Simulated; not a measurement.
# BNHS (quartet): CAM-B3LYP, wB97M-V over a scan of the distance B1–S2, cc-pVDZ

Aim: run BNHS (quartet) with these functionals over a scan of the distance B1–S2, and hold them against the top wave-function level at the same points.

Computed with an electronic-structure code, Gaussian basis. Level: cc-pVDZ, all electrons in the functionals.

Plan: CAM-B3LYP, wB97M-V, at 1.364 Å; 1.579 Å; 1.717 Å; 1.853 Å; 2.126 Å; 2.325 Å; 2.719 Å; 3.186 Å; 3.760 Å; 4.622 Å; 5.751 Å.

42 further runs of the same task are left out: 5 for a known fault of the program, 1 for a mislabelled method, 29 that didn't finish, 7 set aside as unsound or not needed.

## 1. What is computed

The geometry derives from a PBE0/def2-TZVP stationary point (not a proven minimum). One bond is set to the value named and the two fragments are kept rigid.

4 atoms, charge 0, spin multiplicity 4.

Atoms are counted from 1 here; the program's logs count them from 0.

Bond lengths: B1–S2 1.717 Å, S2–N3 1.651 Å, N3–H4 1.029 Å. Angles: B1–S2–N3 108.3°, S2–N3–H4 104.0°.

No dispersion term is added; wB97M-V holds VV10 nonlocal correlation.

The geometry shown and the zero of energy belong to the point 1.717 Å. The yardstick, UCCSDT(Q), and other wave-function levels (R restricted, U unrestricted, valence and pair active spaces) come from earlier runs.

## 2. CAM-B3LYP, 1.364 Å

File in.yaml:

```yaml
crystal:
  periodic: [false, false, false]
  atoms:
    - {symbol: B, position_ang: [0.000000, -0.462788, 1.241750]}
    - {symbol: S, position_ang: [0.000000, 0.381585, 0.170522]}
    - {symbol: N, position_ang: [0.000000, -0.528396, -1.207364]}
    - {symbol: H, position_ang: [0.000000, 0.167415, -1.965555]}
basis:
  gaussian: {orbitals: cc-pVDZ}
magnetization: {spin_polarized: true, initial_magnetization: 3}
hamiltonian: {xc: {name: CAM-B3LYP}}
```

Started as:

```
$ dft run in.yaml --threads 1 --pin off --events-out ev --progress --plain --max-ram 2393MiB
```

What it wrote:

```text
Functional definition: CAM-B3LYP
  name "CAM-B3LYP"
  cite "Yanai, Tew & Handy, Chem. Phys. Lett. 393, 51 (2004) doi:10.1016/j.cplett.2004.06.011"
  cite "Iikura, Tsuneda, Yanai & Hirao, J. Chem. Phys. 115, 3540 (2001) doi:10.1063/1.1383587"
  cite "Becke, Phys. Rev. A 38, 3098 (1988) doi:10.1103/PhysRevA.38.3098"
  cite "Lee, Yang & Parr, Phys. Rev. B 37, 785 (1988) doi:10.1103/PhysRevB.37.785"
  cite "Vosko, Wilk & Nusair, Can. J. Phys. 58, 1200 (1980) doi:10.1139/p80-159"
  parameter alpha = 0.19
  parameter beta = 0.46
  parameter omega = 0.33/bohr
  parameter ac = 0.81
  # Exact exchange under (alpha + beta erf(omega r))/r, Becke's under what is left of 1/r.
  exchange = (1 - alpha - beta)*b88_x + beta*b88_x_sr(omega) + alpha*exact_x + beta*exact_x_lr(omega)
  correlation = (1 - ac)*vwn5_c + ac*lyp_c
505 factors; integrals over basis functions are off by at most 1.2e-3 eV
149 factors; integrals over basis functions are off by at most 7.5e-6 eV
mean field evaluation 1: about -13004.9102 eV, gradient 2.1e1 eV
mean field evaluation 2: about -13005.0079 eV, gradient 2.3e1 eV
mean field evaluation 4: about -13007.4759 eV, gradient 1.6e0 eV
mean field evaluation 8: about -13007.6866 eV, gradient 1.9e-1 eV
mean field evaluation 16: about -13007.6876 eV, gradient 7.2e-4 eV
mean field -13007.68756044 eV, -478.0237009190 hartree, gradient 5.4e-5 eV, S^2 3.771471; 0 other end points of the search recorded, 0 dependent functions left out
reference -13007.68765233 eV, -478.0237042956 hartree; 16, 13 occupied and 35, 38 virtual orbitals, 505 factors
Total energy: -13007.68765233 eV, -478.0237042956 hartree
```

It took 4.6 s on 1 thread of AMD EPYC, shared host.

From the report: ⟨S²⟩ of the determinant 3.771 (pure quartet: 3.75).

## 3. CAM-B3LYP, 1.579 Å

File in.yaml:

```yaml
crystal:
  periodic: [false, false, false]
  atoms:
    - {symbol: B, position_ang: [0.000000, -0.571027, 1.379069]}
    - {symbol: S, position_ang: [0.000000, 0.406441, 0.138989]}
    - {symbol: N, position_ang: [0.000000, -0.503540, -1.238897]}
    - {symbol: H, position_ang: [0.000000, 0.192271, -1.997088]}
basis:
  gaussian: {orbitals: cc-pVDZ}
magnetization: {spin_polarized: true, initial_magnetization: 3}
hamiltonian: {xc: {name: CAM-B3LYP}}
```

The command is unchanged.

What it wrote, shortened:

```text
Functional definition: CAM-B3LYP
  name "CAM-B3LYP"
  cite "Yanai, Tew & Handy, Chem. Phys. Lett. 393, 51 (2004) doi:10.1016/j.cplett.2004.06.011"
  cite "Iikura, Tsuneda, Yanai & Hirao, J. Chem. Phys. 115, 3540 (2001) doi:10.1063/1.1383587"
  cite "Becke, Phys. Rev. A 38, 3098 (1988) doi:10.1103/PhysRevA.38.3098"
  cite "Lee, Yang & Parr, Phys. Rev. B 37, 785 (1988) doi:10.1103/PhysRevB.37.785"
  cite "Vosko, Wilk & Nusair, Can. J. Phys. 58, 1200 (1980) doi:10.1139/p80-159"
[...]
  # Exact exchange under (alpha + beta erf(omega r))/r, Becke's under what is left of 1/r.
[...]
505 factors; integrals over basis functions are off by at most 1.2e-3 eV
149 factors; integrals over basis functions are off by at most 8.6e-6 eV
[...]
mean field -13010.73122839 eV, -478.1355536529 hartree, gradient 2.2e-5 eV, S^2 3.772063; 0 other end points of the search recorded, 0 dependent functions left out
reference -13010.73132125 eV, -478.1355570657 hartree; 16, 13 occupied and 35, 38 virtual orbitals, 505 factors
Total energy: -13010.73132125 eV, -478.1355570657 hartree
```

Wall time 5.5 s (1 thread of AMD EPYC, shared host).

From the report: ⟨S²⟩ of the determinant 3.772 (pure quartet: 3.75).

## 4. CAM-B3LYP, 1.717 Å

File in.yaml:

```yaml
crystal:
  periodic: [false, false, false]
  atoms:
    - {symbol: B, position_ang: [0.000000, -0.640544, 1.467262]}
    - {symbol: S, position_ang: [0.000000, 0.422404, 0.118737]}
    - {symbol: N, position_ang: [0.000000, -0.487577, -1.259149]}
    - {symbol: H, position_ang: [0.000000, 0.208234, -2.017340]}
basis:
  gaussian: {orbitals: cc-pVDZ}
magnetization: {spin_polarized: true, initial_magnetization: 3}
hamiltonian: {xc: {name: CAM-B3LYP}}
```

Same command.

What it wrote, shortened:

```text
Functional definition: CAM-B3LYP
  name "CAM-B3LYP"
  cite "Yanai, Tew & Handy, Chem. Phys. Lett. 393, 51 (2004) doi:10.1016/j.cplett.2004.06.011"
  cite "Iikura, Tsuneda, Yanai & Hirao, J. Chem. Phys. 115, 3540 (2001) doi:10.1063/1.1383587"
  cite "Becke, Phys. Rev. A 38, 3098 (1988) doi:10.1103/PhysRevA.38.3098"
  cite "Lee, Yang & Parr, Phys. Rev. B 37, 785 (1988) doi:10.1103/PhysRevB.37.785"
  cite "Vosko, Wilk & Nusair, Can. J. Phys. 58, 1200 (1980) doi:10.1139/p80-159"
[...]
  # Exact exchange under (alpha + beta erf(omega r))/r, Becke's under what is left of 1/r.
[...]
506 factors; integrals over basis functions are off by at most 1.2e-3 eV
149 factors; integrals over basis functions are off by at most 9.3e-6 eV
[...]
mean field -13011.12839957 eV, -478.1501494245 hartree, gradient 8.2e-5 eV, S^2 3.769915; 1 other end points of the search recorded, 0 dependent functions left out
reference -13011.12849351 eV, -478.1501528768 hartree; 16, 13 occupied and 35, 38 virtual orbitals, 506 factors
Total energy: -13011.12849351 eV, -478.1501528768 hartree
```

Wall time 5.5 s (1 thread of AMD EPYC, shared host).

From the report: ⟨S²⟩ of the determinant 3.770 (pure quartet: 3.75).

## 5. CAM-B3LYP, 1.853 Å

File in.yaml:

```yaml
crystal:
  periodic: [false, false, false]
  atoms:
    - {symbol: B, position_ang: [0.000000, -0.708969, 1.554071]}
    - {symbol: S, position_ang: [0.000000, 0.438116, 0.098803]}
    - {symbol: N, position_ang: [0.000000, -0.471865, -1.279083]}
    - {symbol: H, position_ang: [0.000000, 0.223946, -2.037274]}
basis:
  gaussian: {orbitals: cc-pVDZ}
magnetization: {spin_polarized: true, initial_magnetization: 3}
hamiltonian: {xc: {name: CAM-B3LYP}}
```

The command is unchanged.

What it wrote, shortened:

```text
Functional definition: CAM-B3LYP
  name "CAM-B3LYP"
  cite "Yanai, Tew & Handy, Chem. Phys. Lett. 393, 51 (2004) doi:10.1016/j.cplett.2004.06.011"
  cite "Iikura, Tsuneda, Yanai & Hirao, J. Chem. Phys. 115, 3540 (2001) doi:10.1063/1.1383587"
  cite "Becke, Phys. Rev. A 38, 3098 (1988) doi:10.1103/PhysRevA.38.3098"
  cite "Lee, Yang & Parr, Phys. Rev. B 37, 785 (1988) doi:10.1103/PhysRevB.37.785"
  cite "Vosko, Wilk & Nusair, Can. J. Phys. 58, 1200 (1980) doi:10.1139/p80-159"
[...]
  # Exact exchange under (alpha + beta erf(omega r))/r, Becke's under what is left of 1/r.
[...]
507 factors; integrals over basis functions are off by at most 1.2e-3 eV
149 factors; integrals over basis functions are off by at most 1.0e-5 eV
[...]
mean field -13011.00540879 eV, -478.1456295968 hartree, gradient 2.9e-5 eV, S^2 3.766538; 1 other end points of the search recorded, 0 dependent functions left out
reference -13011.00550380 eV, -478.1456330885 hartree; 16, 13 occupied and 35, 38 virtual orbitals, 507 factors
Total energy: -13011.00550380 eV, -478.1456330885 hartree
```

It took 5.5 s on 1 thread of AMD EPYC, shared host.

From the report: ⟨S²⟩ of the determinant 3.767 (pure quartet: 3.75).

From 1.717 Å: +0.123 eV.

## 6. CAM-B3LYP, 2.126 Å

File in.yaml:

```yaml
crystal:
  periodic: [false, false, false]
  atoms:
    - {symbol: B, position_ang: [0.000000, -0.846407, 1.728434]}
    - {symbol: S, position_ang: [0.000000, 0.469677, 0.058764]}
    - {symbol: N, position_ang: [0.000000, -0.440304, -1.319122]}
    - {symbol: H, position_ang: [0.000000, 0.255507, -2.077313]}
basis:
  gaussian: {orbitals: cc-pVDZ}
magnetization: {spin_polarized: true, initial_magnetization: 3}
hamiltonian: {xc: {name: CAM-B3LYP}}
```

The command is unchanged.

What it wrote, shortened:

```text
Functional definition: CAM-B3LYP
  name "CAM-B3LYP"
  cite "Yanai, Tew & Handy, Chem. Phys. Lett. 393, 51 (2004) doi:10.1016/j.cplett.2004.06.011"
  cite "Iikura, Tsuneda, Yanai & Hirao, J. Chem. Phys. 115, 3540 (2001) doi:10.1063/1.1383587"
  cite "Becke, Phys. Rev. A 38, 3098 (1988) doi:10.1103/PhysRevA.38.3098"
  cite "Lee, Yang & Parr, Phys. Rev. B 37, 785 (1988) doi:10.1103/PhysRevB.37.785"
  cite "Vosko, Wilk & Nusair, Can. J. Phys. 58, 1200 (1980) doi:10.1139/p80-159"
[...]
  # Exact exchange under (alpha + beta erf(omega r))/r, Becke's under what is left of 1/r.
[...]
506 factors; integrals over basis functions are off by at most 1.2e-3 eV
149 factors; integrals over basis functions are off by at most 1.1e-5 eV
[...]
mean field -13010.27779836 eV, -478.1188904068 hartree, gradient 2.9e-6 eV, S^2 3.765935; 1 other end points of the search recorded, 0 dependent functions left out
reference -13010.27789507 eV, -478.1188939607 hartree; 16, 13 occupied and 35, 38 virtual orbitals, 506 factors
Total energy: -13010.27789507 eV, -478.1188939607 hartree
```

Wall time 7.5 s (1 thread of AMD EPYC, shared host).

From the report: ⟨S²⟩ of the determinant 3.766 (pure quartet: 3.75).

From 1.717 Å: +0.851 eV.

## 7. CAM-B3LYP, 2.325 Å

File in.yaml:

```yaml
crystal:
  periodic: [false, false, false]
  atoms:
    - {symbol: B, position_ang: [0.000000, -0.946591, 1.855534]}
    - {symbol: S, position_ang: [0.000000, 0.492682, 0.029577]}
    - {symbol: N, position_ang: [0.000000, -0.417299, -1.348309]}
    - {symbol: H, position_ang: [0.000000, 0.278512, -2.106500]}
basis:
  gaussian: {orbitals: cc-pVDZ}
magnetization: {spin_polarized: true, initial_magnetization: 3}
hamiltonian: {xc: {name: CAM-B3LYP}}
```

Launched as before.

What it wrote, shortened:

```text
Functional definition: CAM-B3LYP
  name "CAM-B3LYP"
  cite "Yanai, Tew & Handy, Chem. Phys. Lett. 393, 51 (2004) doi:10.1016/j.cplett.2004.06.011"
  cite "Iikura, Tsuneda, Yanai & Hirao, J. Chem. Phys. 115, 3540 (2001) doi:10.1063/1.1383587"
  cite "Becke, Phys. Rev. A 38, 3098 (1988) doi:10.1103/PhysRevA.38.3098"
  cite "Lee, Yang & Parr, Phys. Rev. B 37, 785 (1988) doi:10.1103/PhysRevB.37.785"
  cite "Vosko, Wilk & Nusair, Can. J. Phys. 58, 1200 (1980) doi:10.1139/p80-159"
[...]
  # Exact exchange under (alpha + beta erf(omega r))/r, Becke's under what is left of 1/r.
[...]
506 factors; integrals over basis functions are off by at most 1.2e-3 eV
149 factors; integrals over basis functions are off by at most 1.3e-5 eV
[...]
mean field -13009.83803432 eV, -478.1027293763 hartree, gradient 1.5e-5 eV, S^2 3.774569; 1 other end points of the search recorded, 0 dependent functions left out
reference -13009.83813493 eV, -478.1027330738 hartree; 16, 13 occupied and 35, 38 virtual orbitals, 506 factors
Total energy: -13009.83813493 eV, -478.1027330738 hartree
```

Run time: 10 s. Hardware: 1 thread of AMD EPYC, shared host.

From the report: ⟨S²⟩ of the determinant 3.775 (pure quartet: 3.75).

From 1.717 Å: +1.290 eV.

## 8. CAM-B3LYP, 2.719 Å

File in.yaml:

```yaml
crystal:
  periodic: [false, false, false]
  atoms:
    - {symbol: B, position_ang: [0.000000, -1.144946, 2.107179]}
    - {symbol: S, position_ang: [0.000000, 0.538231, -0.028208]}
    - {symbol: N, position_ang: [0.000000, -0.371750, -1.406094]}
    - {symbol: H, position_ang: [0.000000, 0.324061, -2.164285]}
basis:
  gaussian: {orbitals: cc-pVDZ}
magnetization: {spin_polarized: true, initial_magnetization: 3}
hamiltonian: {xc: {name: CAM-B3LYP}}
```

The command is unchanged.

What it wrote, shortened:

```text
Functional definition: CAM-B3LYP
  name "CAM-B3LYP"
  cite "Yanai, Tew & Handy, Chem. Phys. Lett. 393, 51 (2004) doi:10.1016/j.cplett.2004.06.011"
  cite "Iikura, Tsuneda, Yanai & Hirao, J. Chem. Phys. 115, 3540 (2001) doi:10.1063/1.1383587"
  cite "Becke, Phys. Rev. A 38, 3098 (1988) doi:10.1103/PhysRevA.38.3098"
  cite "Lee, Yang & Parr, Phys. Rev. B 37, 785 (1988) doi:10.1103/PhysRevB.37.785"
  cite "Vosko, Wilk & Nusair, Can. J. Phys. 58, 1200 (1980) doi:10.1139/p80-159"
[...]
  # Exact exchange under (alpha + beta erf(omega r))/r, Becke's under what is left of 1/r.
[...]
506 factors; integrals over basis functions are off by at most 1.2e-3 eV
149 factors; integrals over basis functions are off by at most 1.4e-5 eV
[...]
mean field -13009.48575234 eV, -478.0897832523 hartree, gradient 5.1e-6 eV, S^2 3.767357; 3 other end points of the search recorded, 0 dependent functions left out
reference -13009.48585587 eV, -478.0897870572 hartree; 16, 13 occupied and 35, 38 virtual orbitals, 506 factors
Total energy: -13009.48585587 eV, -478.0897870572 hartree
```

Wall time 16 s (1 thread of AMD EPYC, shared host).

From the report: ⟨S²⟩ of the determinant 3.767 (pure quartet: 3.75).

From 1.717 Å: +1.643 eV.

## 9. CAM-B3LYP, 3.186 Å

File in.yaml:

```yaml
crystal:
  periodic: [false, false, false]
  atoms:
    - {symbol: B, position_ang: [0.000000, -1.380051, 2.405448]}
    - {symbol: S, position_ang: [0.000000, 0.592218, -0.096701]}
    - {symbol: N, position_ang: [0.000000, -0.317763, -1.474587]}
    - {symbol: H, position_ang: [0.000000, 0.378048, -2.232778]}
basis:
  gaussian: {orbitals: cc-pVDZ}
magnetization: {spin_polarized: true, initial_magnetization: 3}
hamiltonian: {xc: {name: CAM-B3LYP}}
```

The command is unchanged.

What it wrote, shortened:

```text
Functional definition: CAM-B3LYP
  name "CAM-B3LYP"
  cite "Yanai, Tew & Handy, Chem. Phys. Lett. 393, 51 (2004) doi:10.1016/j.cplett.2004.06.011"
  cite "Iikura, Tsuneda, Yanai & Hirao, J. Chem. Phys. 115, 3540 (2001) doi:10.1063/1.1383587"
  cite "Becke, Phys. Rev. A 38, 3098 (1988) doi:10.1103/PhysRevA.38.3098"
  cite "Lee, Yang & Parr, Phys. Rev. B 37, 785 (1988) doi:10.1103/PhysRevB.37.785"
  cite "Vosko, Wilk & Nusair, Can. J. Phys. 58, 1200 (1980) doi:10.1139/p80-159"
[...]
  # Exact exchange under (alpha + beta erf(omega r))/r, Becke's under what is left of 1/r.
[...]
506 factors; integrals over basis functions are off by at most 1.2e-3 eV
149 factors; integrals over basis functions are off by at most 1.1e-5 eV
[...]
mean field -13009.38829312 eV, -478.0862016921 hartree, gradient 9.2e-6 eV, S^2 3.761604; 3 other end points of the search recorded, 0 dependent functions left out
reference -13009.38839910 eV, -478.0862055866 hartree; 16, 13 occupied and 35, 38 virtual orbitals, 506 factors
Total energy: -13009.38839910 eV, -478.0862055866 hartree
```

Run time: 20 s. Hardware: 1 thread of AMD EPYC, shared host.

From the report: ⟨S²⟩ of the determinant 3.762 (pure quartet: 3.75).

From 1.717 Å: +1.740 eV.

## 10. CAM-B3LYP, 3.760 Å

File in.yaml:

```yaml
crystal:
  periodic: [false, false, false]
  atoms:
    - {symbol: B, position_ang: [0.000000, -1.669024, 2.772058]}
    - {symbol: S, position_ang: [0.000000, 0.658576, -0.180886]}
    - {symbol: N, position_ang: [0.000000, -0.251405, -1.558772]}
    - {symbol: H, position_ang: [0.000000, 0.444406, -2.316963]}
basis:
  gaussian: {orbitals: cc-pVDZ}
magnetization: {spin_polarized: true, initial_magnetization: 3}
hamiltonian: {xc: {name: CAM-B3LYP}}
```

Launched as before.

What it wrote, shortened:

```text
Functional definition: CAM-B3LYP
  name "CAM-B3LYP"
  cite "Yanai, Tew & Handy, Chem. Phys. Lett. 393, 51 (2004) doi:10.1016/j.cplett.2004.06.011"
  cite "Iikura, Tsuneda, Yanai & Hirao, J. Chem. Phys. 115, 3540 (2001) doi:10.1063/1.1383587"
  cite "Becke, Phys. Rev. A 38, 3098 (1988) doi:10.1103/PhysRevA.38.3098"
  cite "Lee, Yang & Parr, Phys. Rev. B 37, 785 (1988) doi:10.1103/PhysRevB.37.785"
  cite "Vosko, Wilk & Nusair, Can. J. Phys. 58, 1200 (1980) doi:10.1139/p80-159"
[...]
  # Exact exchange under (alpha + beta erf(omega r))/r, Becke's under what is left of 1/r.
[...]
507 factors; integrals over basis functions are off by at most 1.2e-3 eV
149 factors; integrals over basis functions are off by at most 1.4e-5 eV
[...]
mean field -13009.34810555 eV, -478.0847248263 hartree, gradient 3.7e-6 eV, S^2 3.760832; 3 other end points of the search recorded, 0 dependent functions left out
reference -13009.34821757 eV, -478.0847289427 hartree; 16, 13 occupied and 35, 38 virtual orbitals, 507 factors
Total energy: -13009.34821757 eV, -478.0847289427 hartree
```

Wall time 21 s (1 thread of AMD EPYC, shared host).

From the report: ⟨S²⟩ of the determinant 3.761 (pure quartet: 3.75).

From 1.717 Å: +1.780 eV.

## 11. CAM-B3LYP, 4.622 Å

File in.yaml:

```yaml
crystal:
  periodic: [false, false, false]
  atoms:
    - {symbol: B, position_ang: [0.000000, -2.102986, 3.322612]}
    - {symbol: S, position_ang: [0.000000, 0.758228, -0.307311]}
    - {symbol: N, position_ang: [0.000000, -0.151753, -1.685197]}
    - {symbol: H, position_ang: [0.000000, 0.544058, -2.443388]}
basis:
  gaussian: {orbitals: cc-pVDZ}
magnetization: {spin_polarized: true, initial_magnetization: 3}
hamiltonian: {xc: {name: CAM-B3LYP}}
```

Launched as before.

What it wrote, shortened:

```text
Functional definition: CAM-B3LYP
  name "CAM-B3LYP"
  cite "Yanai, Tew & Handy, Chem. Phys. Lett. 393, 51 (2004) doi:10.1016/j.cplett.2004.06.011"
  cite "Iikura, Tsuneda, Yanai & Hirao, J. Chem. Phys. 115, 3540 (2001) doi:10.1063/1.1383587"
  cite "Becke, Phys. Rev. A 38, 3098 (1988) doi:10.1103/PhysRevA.38.3098"
  cite "Lee, Yang & Parr, Phys. Rev. B 37, 785 (1988) doi:10.1103/PhysRevB.37.785"
  cite "Vosko, Wilk & Nusair, Can. J. Phys. 58, 1200 (1980) doi:10.1139/p80-159"
[...]
  # Exact exchange under (alpha + beta erf(omega r))/r, Becke's under what is left of 1/r.
[...]
506 factors; integrals over basis functions are off by at most 1.2e-3 eV
149 factors; integrals over basis functions are off by at most 1.3e-5 eV
[...]
mean field -13009.32824718 eV, -478.0839950444 hartree, gradient 4.9e-6 eV, S^2 3.760669; 3 other end points of the search recorded, 0 dependent functions left out
reference -13009.32836437 eV, -478.0839993510 hartree; 16, 13 occupied and 35, 38 virtual orbitals, 506 factors
Total energy: -13009.32836437 eV, -478.0839993510 hartree
```

It took 25 s on 1 thread of AMD EPYC, shared host.

From the report: ⟨S²⟩ of the determinant 3.761 (pure quartet: 3.75).

From 1.717 Å: +1.800 eV.

## 12. CAM-B3LYP, 5.751 Å

File in.yaml:

```yaml
crystal:
  periodic: [false, false, false]
  atoms:
    - {symbol: B, position_ang: [0.000000, -2.671367, 4.043696]}
    - {symbol: S, position_ang: [0.000000, 0.888746, -0.472895]}
    - {symbol: N, position_ang: [0.000000, -0.021235, -1.850781]}
    - {symbol: H, position_ang: [0.000000, 0.674576, -2.608972]}
basis:
  gaussian: {orbitals: cc-pVDZ}
magnetization: {spin_polarized: true, initial_magnetization: 3}
hamiltonian: {xc: {name: CAM-B3LYP}}
```

Same command.

What it wrote, shortened:

```text
Functional definition: CAM-B3LYP
  name "CAM-B3LYP"
  cite "Yanai, Tew & Handy, Chem. Phys. Lett. 393, 51 (2004) doi:10.1016/j.cplett.2004.06.011"
  cite "Iikura, Tsuneda, Yanai & Hirao, J. Chem. Phys. 115, 3540 (2001) doi:10.1063/1.1383587"
  cite "Becke, Phys. Rev. A 38, 3098 (1988) doi:10.1103/PhysRevA.38.3098"
  cite "Lee, Yang & Parr, Phys. Rev. B 37, 785 (1988) doi:10.1103/PhysRevB.37.785"
  cite "Vosko, Wilk & Nusair, Can. J. Phys. 58, 1200 (1980) doi:10.1139/p80-159"
[...]
  # Exact exchange under (alpha + beta erf(omega r))/r, Becke's under what is left of 1/r.
[...]
506 factors; integrals over basis functions are off by at most 1.2e-3 eV
149 factors; integrals over basis functions are off by at most 1.3e-5 eV
[...]
mean field -13009.32281632 eV, -478.0837954639 hartree, gradient 3.0e-6 eV, S^2 3.760628; 3 other end points of the search recorded, 0 dependent functions left out
reference -13009.32294419 eV, -478.0838001633 hartree; 16, 13 occupied and 35, 38 virtual orbitals, 506 factors
Total energy: -13009.32294419 eV, -478.0838001633 hartree
```

It took 21 s on 1 thread of AMD EPYC, shared host.

From the report: ⟨S²⟩ of the determinant 3.761 (pure quartet: 3.75).

From 1.717 Å: +1.806 eV.

## 13. wB97M-V, 1.364 Å

File in.yaml:

```yaml
crystal:
  periodic: [false, false, false]
  atoms:
    - {symbol: B, position_ang: [0.000000, -0.462788, 1.241750]}
    - {symbol: S, position_ang: [0.000000, 0.381585, 0.170522]}
    - {symbol: N, position_ang: [0.000000, -0.528396, -1.207364]}
    - {symbol: H, position_ang: [0.000000, 0.167415, -1.965555]}
basis:
  gaussian: {orbitals: cc-pVDZ}
magnetization: {spin_polarized: true, initial_magnetization: 3}
hamiltonian: {xc: {name: wB97M-V}}
output: {orbitals: {seedname: orbitals}}
```

Launched as before.

What it wrote, shortened:

```text
Functional definition: wB97M-V
  name "wB97M-V"
  cite "Mardirossian & Head-Gordon, J. Chem. Phys. 144, 214110 (2016) doi:10.1063/1.4952647"
  cite "Becke, J. Chem. Phys. 107, 8554 (1997) doi:10.1063/1.475007"
  cite "Vydrov & Van Voorhis, J. Chem. Phys. 133, 244103 (2010) doi:10.1063/1.3521275"
  # Of w^i u^j: cxij and so on, Table III.
[...]
  gx(w, u) = 1 - cx + cx01*u + cx10*w
  gss(w, u) = css00 + css04*u^4 + css10*w + css20*w^2 + css43*w^4*u^3
  gos(w, u) = cos00 + cos10*w + (cos20 + cos21*u)*w^2 + (cos60 + cos61*u)*w^6
[...]
      + integral(e_c_pw_mod_opposite_spin*gos(b97_w_opposite, b97_u_opposite)) + vv10(b, c)
505 factors; integrals over basis functions are off by at most 1.2e-3 eV
147 factors; integrals over basis functions are off by at most 5.6e-6 eV
[...]
mean field -13007.18373667 eV, -478.0051857367 hartree, gradient 6.0e-5 eV, S^2 3.771795; 0 other end points of the search recorded, 0 dependent functions left out
reference -13007.18376588 eV, -478.0051868102 hartree; 16, 13 occupied and 35, 38 virtual orbitals, 505 factors
Total energy: -13007.18376588 eV, -478.0051868102 hartree
```

Wall time 14 s (1 thread of AMD EPYC, shared host).

From the report: ⟨S²⟩ of the determinant 3.772 (pure quartet: 3.75).

(Continued in part 2 of 2.)
